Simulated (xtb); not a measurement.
xtb input (GFN2-xTB):

```bash
xtb mol.xyz --gfn 2 --sp --chrg 0 --uhf 1
```
mol.xyz:
```
11

C      0.22577584     0.13547594     1.40749977
C      0.00742734     0.07963315     0.04508769
H      0.38119463     1.08236846     1.90771855
H      0.24731876    -0.75949738     2.01389750
C     -0.02844852     1.23028516    -0.72802239
H      0.12134138     2.20489305    -0.28305230
H     -0.20684708     1.18897693    -1.79400529
C     -0.18199788    -1.26143177    -0.62813139
H     -0.36837223    -2.04988441     0.10038942
H     -1.02040204    -1.23565840    -1.32585567
H      0.70922577    -1.53497315    -1.19769435
```

Output:

```
-----------------------------------------------------------
     |                   =====================                   |
     |                           x T B                           |
     |                   =====================                   |
     |                         S. Grimme                         |
     |          Mulliken Center for Theoretical Chemistry        |
     |                    University of Bonn                     |
      -----------------------------------------------------------

   xtb is free software: you can redistribute it and/or modify it under
   the terms of the GNU Lesser General Public License as published by
   the Free Software Foundation, either version 3 of the License, or
   (at your option) any later version.

   xtb is distributed in the hope that it will be useful,
   but WITHOUT ANY WARRANTY; without even the implied warranty of
   MERCHANTABILITY or FITNESS FOR A PARTICULAR PURPOSE.  See the
   GNU Lesser General Public License for more details.

   Cite this work as:
   * C. Bannwarth, E. Caldeweyher, S. Ehlert, A. Hansen, P. Pracht,
     J. Seibert, S. Spicher, S. Grimme, WIREs Comput. Mol. Sci., 2020, 11,
     e01493. DOI: 10.1002/wcms.1493

   for GFN2-xTB:
   * C. Bannwarth, S. Ehlert and S. Grimme., J. Chem. Theory Comput., 2019,
     15, 1652-1671. DOI: 10.1021/acs.jctc.8b01176
   for GFN1-xTB:
   * S. Grimme, C. Bannwarth, P. Shushkov, J. Chem. Theory Comput., 2017,
     13, 1989-2009. DOI: 10.1021/acs.jctc.7b00118
   for GFN0-xTB:
   * P. Pracht, E. Caldeweyher, S. Ehlert, S. Grimme, ChemRxiv, 2019, preprint.
     DOI: 10.26434/chemrxiv.8326202.v1
   for GFN-FF:
   * S. Spicher and S. Grimme, Angew. Chem. Int. Ed., 2020, 59, 15665-15673.
     DOI: 10.1002/anie.202004239

   for ALPB and GBSA implicit solvation:
   * S. Ehlert, M. Stahn, S. Spicher, S. Grimme, J. Chem. Theory Comput.,
     2021, 17, 4250-4261. DOI: 10.1021/acs.jctc.1c00471

   for ddCOSMO and CPCM-X implicit solvation:
   * M. Stahn, S. Ehlert, S. Grimme, J. Phys. Chem. A,
     2023, XX, XXXX-XXXX. DOI: 10.1021/acs.jpca.3c04382

   for DFT-D4:
   * E. Caldeweyher, C. Bannwarth and S. Grimme, J. Chem. Phys., 2017,
     147, 034112. DOI: 10.1063/1.4993215
   * E. Caldeweyher, S. Ehlert, A. Hansen, H. Neugebauer, S. Spicher,
     C. Bannwarth and S. Grimme, J. Chem. Phys., 2019, 150, 154122.
     DOI: 10.1063/1.5090222
   * E. Caldeweyher, J.-M. Mewes, S. Ehlert and S. Grimme, Phys. Chem. Chem. Phys.
     2020, 22, 8499-8512. DOI: 10.1039/D0CP00502A

   for sTDA-xTB:
   * S. Grimme and C. Bannwarth, J. Chem. Phys., 2016, 145, 054103.
     DOI: 10.1063/1.4959605

   in the mass-spec context:
   * V. Asgeirsson, C. Bauer and S. Grimme, Chem. Sci., 2017, 8, 4879.
[...]
         :: total energy             -12.038840720240 Eh    ::
         :: gradient norm              0.011846773053 Eh/a0 ::
         :: HOMO-LUMO gap              4.170744705364 eV    ::
         ::.................................................::
         :: SCC energy               -12.245829150329 Eh    ::
         :: -> isotropic ES            0.002711560522 Eh    ::
         :: -> anisotropic ES          0.003442370142 Eh    ::
         :: -> anisotropic XC          0.011186609791 Eh    ::
         :: -> dispersion             -0.005005185815 Eh    ::
         :: repulsion energy           0.206988430089 Eh    ::
         :: add. restraining           0.000000000000 Eh    ::
         :: total charge              -0.000000000000 e     ::
         :::::::::::::::::::::::::::::::::::::::::::::::::::::

           -------------------------------------------------
          |                Property Printout                |
           -------------------------------------------------

    * Orbital Energies and Occupations

         #    Occupation            Energy/Eh            Energy/eV
      -------------------------------------------------------------
         1        2.0000           -0.6231431             -16.9566
         2        2.0000           -0.5878788             -15.9970
         3        2.0000           -0.5785715             -15.7437
         4        2.0000           -0.5294011             -14.4057
         5        2.0000           -0.4978595             -13.5474
         6        2.0000           -0.4915584             -13.3760
         7        2.0000           -0.4851230             -13.2009
         8        2.0000           -0.4502288             -12.2513
         9        2.0000           -0.4427458             -12.0477
        10        2.0000           -0.4351930             -11.8422
        11        2.0000           -0.4152209             -11.2987
        12        1.0000           -0.3198242              -8.7029 (HOMO)
        13                         -0.1665522              -4.5321 (LUMO)
        14                          0.0878053               2.3893
        15                          0.1318277               3.5872
        16                          0.1683716               4.5816
        17                          0.1896608               5.1609
        18                          0.2016776               5.4879
        19                          0.2207455               6.0068
        20                          0.2771843               7.5426
        21                          0.2869647               7.8087
        22                          0.4902122              13.3394
        23                          0.5485334              14.9264
      -------------------------------------------------------------
                  HL-Gap            0.1532720 Eh            4.1707 eV
             Fermi-level           -0.3053554 Eh           -8.3091 eV

     #   Z          covCN         q      C6AA      α(0)
     1   6 C        2.849    -0.098    30.470     9.047
     2   6 C        2.937     0.032    27.289     8.567
     3   1 H        0.925     0.037     2.489     2.467
     4   1 H        0.925     0.036     2.501     2.473
     5   6 C        2.849    -0.099    30.489     9.050
     6   1 H        0.925     0.037     2.486     2.466
     7   1 H        0.925     0.037     2.491     2.468
     8   6 C        3.757    -0.109    22.636     6.783
     9   1 H        0.925     0.041     2.440     2.443
    10   1 H        0.924     0.043     2.414     2.430
    11   1 H        0.924     0.044     2.394     2.420

 Mol. C6AA /au·bohr⁶  :       1022.080948
 Mol. C8AA /au·bohr⁸  :      22824.776738
 Mol. α(0) /au        :         50.613404

Wiberg/Mayer (AO) data.
largest (>0.10) Wiberg bond orders for each atom

 ---------------------------------------------------------------------------
     #   Z sym  total        # sym  WBO       # sym  WBO       # sym  WBO
 ---------------------------------------------------------------------------
     1   6 C    3.751 --     2 C    1.494     4 H    0.981     3 H    0.979
                             5 C    0.253
     2   6 C    3.989 --     1 C    1.494     5 C    1.474     8 C    1.014
     3   1 H    0.999 --     1 C    0.979
     4   1 H    0.999 --     1 C    0.981
     5   6 C    3.728 --     2 C    1.474     7 H    0.982     6 H    0.980
                             1 C    0.253
     6   1 H    0.999 --     5 C    0.980
     7   1 H    0.999 --     5 C    0.982
     8   6 C    3.996 --     2 C    1.014     9 H    0.986    10 H    0.980
                            11 H    0.973
     9   1 H    0.998 --     8 C    0.986
    10   1 H    0.998 --     8 C    0.980
    11   1 H    0.998 --     8 C    0.973
 ---------------------------------------------------------------------------

Topologies differ in total number of bonds
Writing topology from bond orders to xtbtopo.mol

molecular dipole:
                 x           y           z       tot (Debye)
 q only:       -0.012      -0.115      -0.066
   full:       -0.007      -0.123      -0.079       0.374
molecular quadrupole (traceless):
                xx          xy          yy          xz          yz          zz
 q only:       -0.745       0.113       0.537       0.161       0.245       0.208
  q+dip:       -2.747       0.296       1.395       0.652       0.046       1.352
   full:       -1.459       0.178       0.858       0.332       0.218       0.601

           -------------------------------------------------
          | TOTAL ENERGY              -12.038840720240 Eh   |
          | GRADIENT NORM               0.011846773053 Eh/α |
          | HOMO-LUMO GAP               4.170744705364 eV   |
           -------------------------------------------------

------------------------------------------------------------------------
------------------------------------------------------------------------
 total:
 SCF:
Note: The following floating-point exceptions are signalling: IEEE_UNDERFLOW_FLAG IEEE_DENORMAL
normal termination of xtb
```
